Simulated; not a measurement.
# B2H (doublet): correlated methods under varied settings at angle B2–B1–H3 = 142.3°

Aim: run B2H (doublet) at one geometry under a spread of methods and options, and see what each costs and gives.

Computed with an electronic-structure code, Gaussian basis. Level: the settings change from run to run.

13 further runs of the same task are left out: 11 that didn't finish, 2 set aside as unsound or not needed.

### Step 1. The geometry

The geometry derives from a PBE0/def2-TZVP stationary point (not a proven minimum). One angle is set to the value named; bond lengths are kept.

3 atoms, charge 0, spin multiplicity 2.

Atoms are counted from 1 here; the program's logs count them from 0.

Bond lengths: B1–B2 1.523 Å, B1–H3 1.177 Å. Angles: B2–B1–H3 142.3°.

### Step 2. CISD/6-31G*

Input file in.yaml:

```yaml
crystal:
  periodic: [false, false, false]
  atoms:
    - {symbol: B, position_ang: [-0.251976, 0.000000, 0.638800]}
    - {symbol: B, position_ang: [0.240000, 0.000000, -0.802246]}
    - {symbol: H, position_ang: [0.128447, 0.000000, 1.753095]}
basis:
  gaussian: {orbitals: "6-31G*", fitting: {mean_field: def2-universal-jkfit}}
magnetization: {spin_polarized: false, initial_magnetization: 1}
correlation: {active_space: {ras: {orbitals: [3, 1, 26], electrons: 7, max_holes: 2, max_particles: 2}, fixed_orbitals: true}}
scf: {lower_state_search: light}
output: {forces: true}
```

Command:

```bash
dft run in.yaml --threads 1 --pin off --events-out ev --progress --plain --max-ram 2393MiB
```

Output:

```text
Functional definition: HF
  name "HF"
  cite "Fock, Z. Phys. 61, 126 (1930) doi:10.1007/BF01340294"
  parent pbe
  exchange = exact_x
  correlation = 0
168 factors; integrals over basis functions are off by at most 7.2e-2 eV
mean field evaluation 1: about -1351.6512 eV, gradient 1.0e1 eV
mean field evaluation 2: about -1352.2816 eV, gradient 4.0e0 eV
mean field evaluation 4: about -1352.4315 eV, gradient 8.0e-1 eV
mean field evaluation 8: about -1352.4766 eV, gradient 1.6e-2 eV
mean field evaluation 16: about -1352.4971 eV, gradient 1.5e-6 eV
mean field evaluation 32: about -1351.5199 eV, gradient 8.4e0 eV
mean field evaluation 64: about -1352.4035 eV, gradient 3.4e-3 eV
mean field evaluation 96: about -1352.7102 eV, gradient 1.4e-1 eV
mean field evaluation 128: about -1352.4492 eV, gradient 5.6e-1 eV
mean field -1352.71090797 eV, -49.7112089675 hartree, gradient 1.9e-6 eV, S^2 0.750000; 15 other end points of the search recorded, 0 dependent functions left out
reference -1352.71090797 eV, -49.7112089675 hartree; 6, 5 occupied and 26, 27 virtual orbitals, 168 factors
state -1356.57056499 eV, -49.8530487469 hartree
the calculation of the forces begins
Total energy: -1356.57056499 eV, -49.8530487469 hartree
Atom 0 at    -0.251976     0.000000     0.638800 Å, force    -0.287944    -0.000000     2.010684 eV/Å
Atom 1 at     0.240000     0.000000    -0.802246 Å, force     0.524592     0.000000    -2.283623 eV/Å
Atom 2 at     0.128447     0.000000     1.753095 Å, force    -0.236647    -0.000000     0.272939 eV/Å
Dipole moment:    -0.022374     0.000000     0.100800 e Å
```

It took 4.6 s on 1 thread of Intel Xeon at 2.50GHz, shared host.

From the report: 9,478 determinants.

### Step 3. CCSDT(Q) on ROHF/STO-3G

Input file in.yaml:

```yaml
crystal:
  periodic: [false, false, false]
  atoms:
    - {symbol: B, position_ang: [-0.251976, 0.000000, 0.638800]}
    - {symbol: B, position_ang: [0.240000, 0.000000, -0.802246]}
    - {symbol: H, position_ang: [0.128447, 0.000000, 1.753095]}
basis:
  gaussian: {orbitals: STO-3G}
magnetization: {spin_polarized: false, initial_magnetization: 1}
correlation: {method: ccsdt_q, electrons: outside_noble_gas}
```

Same command.

Output (excerpt; [...] marks lines left out):

```text
Functional definition: HF
  name "HF"
  cite "Fock, Z. Phys. 61, 126 (1930) doi:10.1007/BF01340294"
  parent pbe
[...]
167 factors; integrals over basis functions are off by at most 3.8e-8 eV
[...]
mean field -1333.73693276 eV, -49.0139282397 hartree, gradient 2.1e-6 eV, S^2 0.750000; 19 other end points of the search recorded, 0 dependent functions left out
[...]
determinant -1333.73693276 eV, -49.0139282397 hartree, with singles and doubles -1336.73516807 eV, -49.1241113550 hartree
determinant -1333.53396632 eV, -49.0064693606 hartree, with singles and doubles -1336.46231238 eV, -49.1140840934 hartree
determinant -1333.45624731 eV, -49.0036132396 hartree, with singles and doubles -1335.64566944 eV, -49.0840730188 hartree
determinant -1333.40229270 eV, -49.0016304440 hartree, with singles and doubles -1336.52214165 eV, -49.1162827785 hartree
determinant -1333.28487709 eV, -48.9973155000 hartree, with singles and doubles -1336.52519187 eV, -49.1163948720 hartree
[...]
determinant -1333.40229270 eV, -49.0016304440 hartree, with singles and doubles -1336.53730090 eV, -49.1168398705 hartree
determinant -1333.28487709 eV, -48.9973155000 hartree, with singles and doubles -1336.73626370 eV, -49.1241516187 hartree
[...]
unrestricted determinant -1335.26756817 eV, -49.0701780534 hartree, S^2 1.7390
2 core orbitals not correlated: weight in the atoms' cores, before any rotation towards them, 1.000 or more for the frozen orbitals, at most 0.000 for the correlated occupied ones
reference -1333.73693276 eV, -49.0139282397 hartree; 4, 3 occupied and 5, 6 virtual orbitals, 167 factors
second order -1.95676447 eV of doubles, -0.02426889 eV of singles
cycle   1  -2.53468403 eV  change   -5.5e-1 eV  update   8.8e-2
[...]
cycle  40  -3.09064863 eV  change    5.1e-7 eV  update   4.4e-7
perturbative correction -0.01277033 eV, -0.0004693011 hartree
WARN: in the space of 8 natural orbitals, full CI finds another state of this spin 0.126 eV below this run's state, or below the method's energy where it doesn't find this run's state
Total energy: -1336.84035172 eV, -49.1279767829 hartree
```

Wall time 7.5 s (1 thread of Intel Xeon at 2.50GHz, shared host).


### Step 4. NEVPT4(SD)(9,6)/6-31G

Changes to in.yaml since step 3:

```diff
@@ -7,4 +7,4 @@
 basis:
-  gaussian: {orbitals: STO-3G}
+  gaussian: {orbitals: 6-31G}
 magnetization: {spin_polarized: false, initial_magnetization: 1}
-correlation: {method: ccsdt_q, electrons: outside_noble_gas}
+correlation: {method: fic_nevpt4_sd, electrons: all, active_space: {window: {electrons: 9, orbitals: 6}, states: [{multiplicity: 2, weights: [1, 0.5, 0.5, 0.5]}, {multiplicity: 4, weights: [1]}], root: 3}}
```

The command is unchanged.

Output (excerpt; [...] marks lines left out):

```text
Functional definition: HF
  name "HF"
  cite "Fock, Z. Phys. 61, 126 (1930) doi:10.1007/BF01340294"
  parent pbe
[...]
447 factors; integrals over basis functions are off by at most 1.6e-7 eV
[...]
mean field -1352.33595883 eV, -49.6974298406 hartree, gradient 2.1e-6 eV, S^2 0.750000; 16 other end points of the search recorded, 0 dependent functions left out
reference -1352.33595883 eV, -49.6974298406 hartree; 6, 5 occupied and 14, 15 virtual orbitals, 447 factors
state -1352.90968832 eV, -49.7185140106 hartree
state -1352.63621294 eV, -49.7084639759 hartree
state -1352.47917413 eV, -49.7026929060 hartree
state -1352.07566710 eV, -49.6878642962 hartree
state -1352.90968832 eV, -49.7185140106 hartree; corrected -1355.55564129 eV, -49.8157509888 hartree
state -1352.63621294 eV, -49.7084639759 hartree; corrected -1355.29503147 eV, -49.8061737544 hartree
state -1352.47917413 eV, -49.7026929060 hartree; corrected -1355.07686799 eV, -49.7981563945 hartree
state -1352.07566710 eV, -49.6878642962 hartree; corrected -1354.96934575 eV, -49.7942050250 hartree
state -1354.09190836 eV, -49.7619597956 hartree
state -1354.09190836 eV, -49.7619597956 hartree; corrected -1356.49344664 eV, -49.8502146998 hartree
WARN: 1 active orbitals are nearly empty or full. The corrections depend on them more than the energy does, and are more stable in an active space without them
Total energy: -1354.96934575 eV, -49.7942050250 hartree
```

It took 6.5 s on 1 thread of Intel Xeon at 2.50GHz, shared host.



### Step 5. CASCI(1,3)/6-31G

Input file in.yaml:

```yaml
crystal:
  periodic: [false, false, false]
  atoms:
    - {symbol: B, position_ang: [-0.251976, 0.000000, 0.638800]}
    - {symbol: B, position_ang: [0.240000, 0.000000, -0.802246]}
    - {symbol: H, position_ang: [0.128447, 0.000000, 1.753095]}
basis:
  gaussian: {orbitals: 6-31G}
magnetization: {spin_polarized: false, initial_magnetization: 1}
correlation: {active_space: {window: {electrons: 1, orbitals: 3}, fixed_orbitals: true, states: [{multiplicity: 2, weights: [1, 1, 0.5]}], root: 0}}
```

Launched as before.

Output (excerpt; [...] marks lines left out):

```text
Functional definition: HF
  name "HF"
  cite "Fock, Z. Phys. 61, 126 (1930) doi:10.1007/BF01340294"
  parent pbe
[...]
447 factors; integrals over basis functions are off by at most 1.6e-7 eV
[...]
mean field -1352.33595883 eV, -49.6974298406 hartree, gradient 2.1e-6 eV, S^2 0.750000; 16 other end points of the search recorded, 0 dependent functions left out
reference -1352.33595883 eV, -49.6974298406 hartree; 6, 5 occupied and 14, 15 virtual orbitals, 447 factors
state -1352.33595883 eV, -49.6974298406 hartree
state -1349.22175816 eV, -49.5829850770 hartree
state -1345.12596422 eV, -49.4324674261 hartree
Total energy: -1352.33595883 eV, -49.6974298406 hartree
```

It took 2.3 s on 1 thread of Intel Xeon at 2.50GHz, shared host.

From the report: 2 determinants; active occupations (of the averaged states) 0.40, 0.40, 0.20. With so small a space the active step adds no correlation: the energy is the mean field's.

### Step 6. MP2 on ROHF/STO-3G

Input file in.yaml:

```yaml
crystal:
  periodic: [false, false, false]
  atoms:
    - {symbol: B, position_ang: [-0.251976, 0.000000, 0.638800]}
    - {symbol: B, position_ang: [0.240000, 0.000000, -0.802246]}
    - {symbol: H, position_ang: [0.128447, 0.000000, 1.753095]}
basis:
  gaussian: {orbitals: STO-3G}
magnetization: {spin_polarized: false, initial_magnetization: 1}
correlation: {method: mp2, electrons: valence}
accuracy: high
```

Same command.

Output (excerpt; [...] marks lines left out):

```text
Functional definition: HF
  name "HF"
  cite "Fock, Z. Phys. 61, 126 (1930) doi:10.1007/BF01340294"
  parent pbe
[...]
169 factors; integrals over basis functions are off by at most 3.0e-8 eV
[...]
mean field -1333.73693276 eV, -49.0139282397 hartree, gradient 1.9e-8 eV, S^2 0.750000; 16 other end points of the search recorded, 0 dependent functions left out
[...]
unrestricted determinant -1335.26756817 eV, -49.0701780534 hartree, S^2 1.7390
2 core orbitals not correlated: weight in the atoms' cores, before any rotation towards them, 1.000 or more for the frozen orbitals, at most 0.000 for the correlated occupied ones
reference -1333.73693276 eV, -49.0139282397 hartree; 4, 3 occupied and 5, 6 virtual orbitals, 169 factors
second order -1.95676445 eV of doubles, -0.02426889 eV of singles
Total energy: -1335.71796611 eV, -49.0867298723 hartree
```

Wall time 1.6 s (1 thread of Intel Xeon at 2.50GHz, shared host).

### Step 7. MP2 on UHF/6-31G

Changes to in.yaml since step 6:

```diff
@@ -7,5 +7,4 @@
 basis:
-  gaussian: {orbitals: STO-3G}
-magnetization: {spin_polarized: false, initial_magnetization: 1}
+  gaussian: {orbitals: 6-31G}
+magnetization: {spin_polarized: true, initial_magnetization: 1}
 correlation: {method: mp2, electrons: valence}
-accuracy: high
```

The command is unchanged.

Output (excerpt; [...] marks lines left out):

```text
Functional definition: HF
  name "HF"
  cite "Fock, Z. Phys. 61, 126 (1930) doi:10.1007/BF01340294"
  parent pbe
[...]
284 factors; integrals over basis functions are off by at most 2.5e-4 eV
[...]
mean field -1353.49446116 eV, -49.7400040160 hartree, gradient 1.9e-6 eV, S^2 1.733718; 17 other end points of the search recorded, 0 dependent functions left out
2 core orbitals not correlated: weight in the atoms' cores, before any rotation towards them, 1.000 or more for the frozen orbitals, at most 0.000 for the correlated occupied ones
reference -1353.49446116 eV, -49.7400040160 hartree; 4, 3 occupied and 14, 15 virtual orbitals, 284 factors
second order -1.65743826 eV of doubles, -0.00000000 eV of singles
Total energy: -1355.15189942 eV, -49.8009137486 hartree
```

Wall time 1.7 s (1 thread of Intel Xeon at 2.50GHz, shared host).

From the report: ⟨S²⟩ of the determinant 1.734 (pure doublet: 0.75). The determinant is far from a pure spin state, so its energy mixes those of several spin states (harmless only where they are near-degenerate, as at dissociation).

[end of part 1 of 2]
